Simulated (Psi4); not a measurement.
# wB97M-V/def2-TZVPPD run of HNO (nitroxyl)

What is the energy change on altering one bond length of HNO (nitroxyl) at wB97M-V/def2-TZVPPD? 

The calculation is run with Psi4 1.11.

1 further run of the same task is left out (set aside as unsound or not needed).

**Experimental background.**

From NIST CCCBDB, for the gas: dipole moment 1.67 D.

The results are compared with them further down.

**1. The structure to begin with**

HNO has 3 atoms, charge 0, and is taken as a singlet. As SMILES, `N=O`. The shape is that of a PBE0-D4/def2-TZVP optimisation.

Bond lengths: N1–O2 1.190 Å, N1–H3 1.063 Å. Angles: O2–N1–H3 108.9°.

**2. The energy at wB97M-V/def2-TZVPPD**

job.json

```json
{
  "schema_name": "qcschema_input",
  "schema_version": 1,
  "molecule": {
    "schema_name": "qcschema_molecule",
    "schema_version": 2,
    "symbols": ["N", "O", "H"],
    "geometry": [-0.5361153, 0.59108743, -0.22140031, 1.42731014, 0.75059922, 0.86265998, -0.89119484, -1.34166775, -0.64127856],
    "molecular_charge": 0,
    "molecular_multiplicity": 1,
    "fix_symmetry": "c1",
    "fix_com": true,
    "fix_orientation": true
  },
  "driver": "energy",
  "model": {
    "method": "wb97m-v",
    "basis": "def2-TZVPPD"
  },
  "keywords": {
    "reference": "rks",
    "puream": true,
    "e_convergence": 1e-09,
    "d_convergence": 1e-08,
    "scf_type": "pk",
    "dft_radial_points": 99,
    "dft_spherical_points": 590
  }
}
```

Run with:

```console
$ psi4 --qcschema job.json -n 1 --memory 2200MB
```

stdout:

```text
[...]
  Running in c1 symmetry.
[...]
  Nuclear repulsion =   30.697191757255840
[...]
  Multiplicity = 1
[...]
  Nalpha       = 8
  Nbeta        = 8
[...]
    Number of basis functions: 94
[...]
   @RKS iter   1:  -130.45383370433311   -4.72582e-01   3.28393e-03 ADIIS/DIIS
[...]
   @RKS iter  11:  -130.49506063502687   -6.19593e-12   3.80289e-09 DIIS
[...]
    Orbital Energies [Eh]
    ---------------------
    Doubly Occupied:
       1A    -19.420861     2A    -14.636093     3A     -1.321368
       4A     -0.848791     5A     -0.654110     6A     -0.580167
       7A     -0.574433     8A     -0.352674
[...]
  @RKS Final Energy:  -130.49506063502687
   => Energetics <=
    Nuclear Repulsion Energy =             30.6971917572558404
    One-Electron Energy =                -238.4822854677975101
    Two-Electron Energy =                  88.5986053233263391
    DFT Exchange-Correlation Energy =     -11.3755113742034144
    Empirical Dispersion Energy =           0.0000000000000000
    VV10 Nonlocal Energy =                  0.0669391263918690
    Total Energy =                       -130.4950606350268743
[...]
 Multipole Moments:
 ------------------------------------------------------------------------------------
     Multipole            Electronic (a.u.)      Nuclear  (a.u.)        Total (a.u.)
 ------------------------------------------------------------------------------------
 L = 1.  Multiply by 2.5417464519 to convert [e a0] to [Debye]
 Dipole X            :         -7.0237545            6.7744792           -0.2492753
 Dipole Y            :         -9.3723897            8.8007380           -0.5716517
 Dipole Z            :         -4.9126550            4.7101991           -0.2024559
 Magnitude           :                                                    0.6556769
[...]
```

The result, in JSON:

```text
{
 "driver": "energy",
 "model": {
  "method": "wb97m-v",
  "basis": "def2-TZVPPD"
 },
 "success": true,
 "return_result": -130.49506063502687,
 "properties": {
  "calcinfo_nbasis": 94,
  "calcinfo_nmo": 94,
  "calcinfo_nalpha": 8,
  "calcinfo_nbeta": 8,
  "calcinfo_natom": 3,
  "nuclear_repulsion_energy": 30.69719175725584,
  "return_energy": -130.49506063502687,
  "scf_one_electron_energy": -238.4822854677975,
  "scf_two_electron_energy": 88.59860532332634,
  "scf_vv10_energy": 0.06693912639186902,
  "scf_xc_energy": -11.375511374203414,
  "scf_dipole_moment": [-0.24927529918928393, -0.5716516915835363, -0.20245592297676218],
  "scf_total_energy": -130.49506063502687,
  "scf_iterations": 11
 }
}
```

Wall time 78 s (1 thread of Intel Xeon at 2.50GHz (Skylake/Cascade Lake), shared host); peak memory 1 GiB.

**3. The distorted shape**

hno.xyz

```xyz
3
HNO
N     -0.227324     0.619652    -0.050496
O      0.811676     0.704062     0.523164
H     -0.471600    -0.709980    -0.339350
```

run_ase.py

```python
import numpy as np
from ase.calculators.psi4 import Psi4
from ase.io import read

mol = read('hno.xyz')
calc = Psi4(atoms=mol, method='wb97m-v', basis='def2-TZVPPD', memory='2200MB', num_threads=1, charge=0, multiplicity=1, label='hno')
calc.psi4.set_options({'puream': True, 'e_convergence': 1e-09, 'd_convergence': 1e-08, 'scf_type': 'pk', 'dft_radial_points': 99, 'dft_spherical_points': 590})
mol.calc = calc

print(f'energy: {mol.get_potential_energy():.6f} eV')
```

Run with:

```console
$ python run_ase.py
```

hno.dat:

```text
[...]
  Running in c1 symmetry.
[...]
  Nuclear repulsion =   29.605711767497869
[...]
  Multiplicity = 1
[...]
  Nalpha       = 8
  Nbeta        = 8
[...]
    Number of basis functions: 94
[...]
   @RKS iter   1:  -130.41554966275595   -5.70187e-01   3.51857e-03 ADIIS/DIIS
[...]
   @RKS iter  11:  -130.46572740129716   -2.30216e-11   7.56796e-09 DIIS
[...]
    Orbital Energies [Eh]
    ---------------------
    Doubly Occupied:
       1A    -19.441653     2A    -14.671887     3A     -1.332500
       4A     -0.813681     5A     -0.635121     6A     -0.592115
       7A     -0.586325     8A     -0.351172
[...]
  @RKS Final Energy:  -130.46572740129716
   => Energetics <=
    Nuclear Repulsion Energy =             29.6057117674978691
    One-Electron Energy =                -236.2168459391895112
    Two-Electron Energy =                  87.3712514433247520
    DFT Exchange-Correlation Energy =     -11.2927398906395808
    Empirical Dispersion Energy =           0.0000000000000000
    VV10 Nonlocal Energy =                  0.0668952177093282
    Total Energy =                       -130.4657274012971584
[...]
 Multipole Moments:
 ------------------------------------------------------------------------------------
     Multipole            Electronic (a.u.)      Nuclear  (a.u.)        Total (a.u.)
 ------------------------------------------------------------------------------------
 L = 1.  Multiply by 2.5417464519 to convert [e a0] to [Debye]
 Dipole X            :          0.6021477           -0.7200405           -0.1178928
 Dipole Y            :          0.9482858           -1.2463897           -0.2981039
 Dipole Z            :          0.4381943           -0.5372062           -0.0990118
 Magnitude           :                                                    0.3355115
[...]
```

On the terminal:

```text
energy: -3550.153271 eV
```

Run time: 82 s. Hardware: 1 thread of Intel Xeon at 2.50GHz (Skylake/Cascade Lake), shared host; peak memory 0.99 GiB.

**4. Outcome**

Level: wB97M-V/def2-TZVPPD.

| quantity | value |
| --- | --- |
| first shape: total energy | -130.49506 Eh |
| first shape: dipole moment | 1.67 D |
| first shape: HOMO energy | -9.60 eV |
| first shape: LUMO energy | -0.22 eV |
| first shape: HOMO–LUMO gap | 9.37 eV |
| distorted shape: total energy | -130.46573 Eh |
| distorted shape: dipole moment | 0.85 D |
| distorted shape: HOMO energy | -9.56 eV |
| distorted shape: LUMO energy | -0.41 eV |
| distorted shape: HOMO–LUMO gap | 9.14 eV |
| energy change with the N1–H3 bond stretched from 1.063 to 1.382 Å | 0.798 eV |

In words: With the N1–H3 bond stretched from 1.063 to 1.382 Å the energy rises by 0.80 eV (77.0 kJ/mol). The first shape isn't relaxed at this level, so the change isn't measured from a minimum. Experiment gives 1.67 D for the dipole moment (NIST CCCBDB), so the computed value is within 0.01 D.
